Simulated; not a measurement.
# CH4 (triplet): one geometry, many settings at distance H1–H2 along a hydrogen transfer = 1.263 Å

What do other methods and options give for CH4 (triplet) at this geometry, and how long do they take?

Program: an electronic-structure code, Gaussian basis. Level of theory: the settings change from run to run. These are calculated values, not measurements.

5 further runs of the same task are left out: 4 that didn't finish, 1 set aside as unsound or not needed.

### Step 1. The system

The geometry derives from fragments relaxed apart (PBE0/def2-TZVP) and kept rigid, so it is no stationary point. A hydrogen atom is moved between rigid fragments.

5 atoms, charge 0, spin multiplicity 3.

Atoms are counted from 1 here; the program's logs count them from 0.

Bond lengths: H2–C3 1.090 Å, C3–H4 1.079 Å, C3–H5 1.079 Å. Angles: H2–C3–H4 112.6°, H2–C3–H5 112.6°, H4–C3–H5 134.8°.

### Step 2. CISD/6-31G

in.yaml reads:

```yaml
crystal:
  periodic: [false, false, false]
  atoms:
    - {symbol: H, position_ang: [-2.188760, 0.000000, 0.000000]}
    - {symbol: H, position_ang: [-0.925760, 0.000000, 0.000000]}
    - {symbol: C, position_ang: [0.164240, 0.000000, 0.000000]}
    - {symbol: H, position_ang: [0.578708, 0.000000, 0.996161]}
    - {symbol: H, position_ang: [0.578708, 0.000000, -0.996161]}
basis:
  gaussian: {orbitals: 6-31G}
magnetization: {spin_polarized: false, initial_magnetization: 2}
correlation: {active_space: {ras: {orbitals: [3, 2, 11], electrons: 8, max_holes: 2, max_particles: 2}, fixed_orbitals: true}}
accuracy: high
output: {forces: true}
```

On the command line:

```
> dft run in.yaml --threads 1 --pin off --events-out ev --progress --plain --max-ram 2393MiB
```

Log:

```text
Functional definition: HF
  name "HF"
  cite "Fock, Z. Phys. 61, 126 (1930) doi:10.1007/BF01340294"
  parent pbe
  exchange = exact_x
  correlation = 0
400 factors; integrals over basis functions are off by at most 3.4e-9 eV
mean field evaluation 1: about -1088.0449 eV, gradient 1.2e1 eV
mean field evaluation 2: about -1088.0431 eV, gradient 1.2e1 eV
mean field evaluation 4: about -1088.8791 eV, gradient 1.4e0 eV
mean field evaluation 8: about -1088.8929 eV, gradient 2.1e-5 eV
mean field -1088.89286383 eV, -40.0160746676 hartree, gradient 2.1e-8 eV, S^2 2.000000; 0 other end points of the search recorded, 0 dependent functions left out
reference -1088.89286383 eV, -40.0160746676 hartree; 6, 4 occupied and 11, 13 virtual orbitals, 400 factors
state -1091.58018982 eV, -40.1148320764 hartree
the calculation of the forces begins
Total energy: -1091.58018982 eV, -40.1148320764 hartree
Atom 0 at    -2.188760     0.000000     0.000000 Å, force    -1.046493    -0.000000    -0.000000 eV/Å
Atom 1 at    -0.925760     0.000000     0.000000 Å, force    -0.141542     0.000000    -0.000000 eV/Å
Atom 2 at     0.164240     0.000000     0.000000 Å, force    -0.659598    -0.000000    -0.000000 eV/Å
Atom 3 at     0.578708     0.000000     0.996161 Å, force     0.923816     0.000000    -0.104269 eV/Å
Atom 4 at     0.578708     0.000000    -0.996161 Å, force     0.923816     0.000000     0.104269 eV/Å
Dipole moment:     0.061272    -0.000000    -0.000000 e Å
```

It took 0.54 s on 1 thread of Intel Xeon Platinum 8488C, shared host.

From the report: 2,962 determinants.

### Step 3. HF/6-31G

Changes to in.yaml since step 2:

```diff
@@ -11,4 +11,4 @@
 magnetization: {spin_polarized: false, initial_magnetization: 2}
-correlation: {active_space: {ras: {orbitals: [3, 2, 11], electrons: 8, max_holes: 2, max_particles: 2}, fixed_orbitals: true}}
-accuracy: high
-output: {forces: true}
+hamiltonian: {xc: hf}
+scf: {lower_state_search: off}
+output: {orbitals: {seedname: orbitals}}
```

Launched as before.

Log:

```text
Functional definition: HF
  name "HF"
  cite "Fock, Z. Phys. 61, 126 (1930) doi:10.1007/BF01340294"
  parent pbe
  exchange = exact_x
  correlation = 0
these checks for a lower state are left out or cut short: stability, starts, cluster_reference, orbital_swaps, neighbouring_geometries, increment
255 factors; integrals over basis functions are off by at most 3.9e-4 eV
mean field evaluation 1: about -1088.0449 eV, gradient 1.2e1 eV
mean field evaluation 2: about -1088.0431 eV, gradient 1.2e1 eV
mean field evaluation 4: about -1088.8791 eV, gradient 1.4e0 eV
mean field evaluation 8: about -1088.8929 eV, gradient 2.1e-5 eV
mean field -1088.89285549 eV, -40.0160743611 hartree, gradient 1.4e-6 eV, S^2 2.000000; 0 other end points of the search recorded, 0 dependent functions left out
reference -1088.89285549 eV, -40.0160743611 hartree; 6, 4 occupied and 11, 13 virtual orbitals, 255 factors
Total energy: -1088.89285549 eV, -40.0160743611 hartree
Checks for a lower state left out: stability, starts, cluster_reference, orbital_swaps, neighbouring_geometries, increment
```

Run time: 0.06 s. Hardware: 1 thread of Intel Xeon Platinum 8488C, shared host.

### Step 4. CISDT/6-31G

Changes to in.yaml since step 3:

```diff
@@ -11,4 +11,4 @@
 magnetization: {spin_polarized: false, initial_magnetization: 2}
-hamiltonian: {xc: hf}
+correlation: {active_space: {ras: {orbitals: [3, 2, 11], electrons: 8, max_holes: 3, max_particles: 3}, fixed_orbitals: true}}
+accuracy: high
 scf: {lower_state_search: off}
-output: {orbitals: {seedname: orbitals}}
```

Same command.

Log:

```text
Functional definition: HF
  name "HF"
  cite "Fock, Z. Phys. 61, 126 (1930) doi:10.1007/BF01340294"
  parent pbe
  exchange = exact_x
  correlation = 0
these checks for a lower state are left out or cut short: stability, starts, cluster_reference, orbital_swaps, neighbouring_geometries, increment
400 factors; integrals over basis functions are off by at most 3.4e-9 eV
mean field evaluation 1: about -1088.0449 eV, gradient 1.2e1 eV
mean field evaluation 2: about -1088.0431 eV, gradient 1.2e1 eV
mean field evaluation 4: about -1088.8791 eV, gradient 1.4e0 eV
mean field evaluation 8: about -1088.8929 eV, gradient 2.1e-5 eV
mean field -1088.89286383 eV, -40.0160746676 hartree, gradient 2.1e-8 eV, S^2 2.000000; 0 other end points of the search recorded, 0 dependent functions left out
reference -1088.89286383 eV, -40.0160746676 hartree; 6, 4 occupied and 11, 13 virtual orbitals, 400 factors
state -1091.64135150 eV, -40.1170797266 hartree
Total energy: -1091.64135150 eV, -40.1170797266 hartree
Checks for a lower state left out: stability, starts, cluster_reference, orbital_swaps, neighbouring_geometries, increment
```

It took 0.72 s on 1 thread of Intel Xeon Platinum 8488C, shared host.

From the report: 29,600 determinants.

### Step 5. CCSDT(Q) on ROHF/6-31G

Changes to in.yaml since step 4:

```diff
@@ -11,4 +11,3 @@
 magnetization: {spin_polarized: false, initial_magnetization: 2}
-correlation: {active_space: {ras: {orbitals: [3, 2, 11], electrons: 8, max_holes: 3, max_particles: 3}, fixed_orbitals: true}}
-accuracy: high
-scf: {lower_state_search: off}
+correlation: {method: ccsdt_q, electrons: all, diis_vectors: 2}
+output: {forces: true}
```

Launched as before.

Log:

```text
Functional definition: HF
  name "HF"
  cite "Fock, Z. Phys. 61, 126 (1930) doi:10.1007/BF01340294"
  parent pbe
  exchange = exact_x
  correlation = 0
386 factors; integrals over basis functions are off by at most 1.3e-7 eV
mean field evaluation 1: about -1088.0449 eV, gradient 1.2e1 eV
mean field evaluation 2: about -1088.0431 eV, gradient 1.2e1 eV
mean field evaluation 4: about -1088.8791 eV, gradient 1.4e0 eV
mean field evaluation 8: about -1088.8929 eV, gradient 2.1e-5 eV
mean field evaluation 16: about -1088.8951 eV, gradient 4.9e-2 eV
mean field -1088.89286382 eV, -40.0160746672 hartree, gradient 1.4e-6 eV, S^2 2.000000; 1 other end points of the search recorded, 0 dependent functions left out
mean field evaluation 32: about -1089.0659 eV, gradient 3.7e-3 eV
reference -1088.89286382 eV, -40.0160746672 hartree; 6, 4 occupied and 11, 13 virtual orbitals, 386 factors
second order -2.17806291 eV of doubles, -0.08060219 eV of singles
cycle   1  -2.62865345 eV  change   -3.7e-1 eV  update   4.5e-2
cycle   2  -2.83308216 eV  change   -2.0e-1 eV  update   2.1e-2
cycle   3  -2.84336272 eV  change   -1.0e-2 eV  update   6.9e-3
cycle   4  -2.84504278 eV  change   -1.7e-3 eV  update   2.9e-3
cycle   5  -2.84541325 eV  change   -3.7e-4 eV  update   1.0e-3
cycle   6  -2.84573074 eV  change   -3.2e-4 eV  update   3.3e-4
cycle   7  -2.84574061 eV  change   -9.9e-6 eV  update   1.4e-4
cycle   8  -2.84572892 eV  change    1.2e-5 eV  update   5.2e-5
cycle   9  -2.84570236 eV  change    2.7e-5 eV  update   2.7e-5
cycle  10  -2.84568478 eV  change    1.8e-5 eV  update   1.2e-5
cycle  11  -2.84567914 eV  change    5.6e-6 eV  update   4.5e-6
cycle  12  -2.84567511 eV  change    4.0e-6 eV  update   2.5e-6
cycle  13  -2.84567328 eV  change    1.8e-6 eV  update   1.3e-6
cycle  14  -2.84567315 eV  change    1.3e-7 eV  update   6.1e-7
perturbative correction -0.00244680 eV, -0.0000899182 hartree
the calculation of the forces begins
Total energy: -1091.74098377 eV, -40.1207411448 hartree
Atom 0 at    -2.188760     0.000000     0.000000 Å, force    -1.016599    -0.000000     0.000000 eV/Å
Atom 1 at    -0.925760     0.000000     0.000000 Å, force    -0.293934    -0.000000    -0.000000 eV/Å
Atom 2 at     0.164240     0.000000     0.000000 Å, force    -0.591915    -0.000000     0.000000 eV/Å
Atom 3 at     0.578708     0.000000     0.996161 Å, force     0.951224     0.000000    -0.007399 eV/Å
Atom 4 at     0.578708     0.000000    -0.996161 Å, force     0.951224    -0.000000     0.007399 eV/Å
Dipole moment:     0.063001     0.000000    -0.000000 e Å
```

Run time: 9 s. Hardware: 1 thread of Intel Xeon Platinum 8488C, shared host.

From the report: correlation -2.8481 eV; T1 0.019; largest double amplitude 0.04.

### Step 6. The runs in one table

Where basis and cores are those of an earlier FCI/6-31G run (-1091.7098 eV), and the state is the same kind, the miss against it is given.

```tsv
level	correlated	functions	energy (eV)	from FCI (meV)	time
CISD/6-31G	outside noble gas	17	-1091.5802	129.6	0.54 s
HF/6-31G		17	-1088.8929	2817.0	0.06 s
CISDT/6-31G	outside noble gas	17	-1091.6414	68.5	0.72 s
CCSDT(Q) on ROHF/6-31G	all	17	-1091.7410		9 s
```

### Step 7. What came out

```
quantity                        value
    runs                            4
quickest             HF/6-31G, 0.06 s
 slowest  CCSDT(Q) on ROHF/6-31G, 9 s
```

**Reading.** Total energies in different bases, with other cores or another treatment of relativity can't be set against each other. CCSDT(Q) on ROHF/6-31G took 150 times as long as HF/6-31G; the jobs differ in more than the method. Among the correlated runs with a miss given, it spans +68 to +130 meV. Hartree-Fock, CASSCF and CASCI lack dynamic correlation by design.
